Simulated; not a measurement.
CsI (CsCl type, Pm-3m), LDA (plane waves, PAW), all energies at zero smearing, with the estimated change up to a 700 eV cutoff added, with one set of potentials and settings (totals compare only within such a set). Cell of 2 atoms (1 Cs, 1 I): -12863.906 eV.

```tsv
element	reference phase	E (eV/atom)
Cs	P6_3/mmc, 2 atoms in the cell	-5504.8697
I	Cmce, 4 atoms in the cell	-7355.8618
```

Formation energy per atom, worked out: (-12863.906 − 1×(-5504.8697) − 1×(-7355.8618))/2 = -1.587 eV/atom (-153 kJ per mol of atoms), at 0 K, without zero-point energy or fitted corrections.

Measured, for comparison: ΔH_f (eV/atom) -1.80 [room temperature; 298 K; as given in Amanda Wang, Ryan Kingsbury, Matthew McDermott et al., Scientific Reports (2021), doi:10.1038/s41598-021-94550-5] against -1.59. The calculation is for a static lattice.

The cell was relaxed with LDA under the symmetry of its start. The references are the lowest solids computed at this level, not always the standard phases. Scalar-relativistic: spin–orbit coupling is off unless named, which matters more the heavier the elements.

Potentials: the later of the program's two PAW sets.
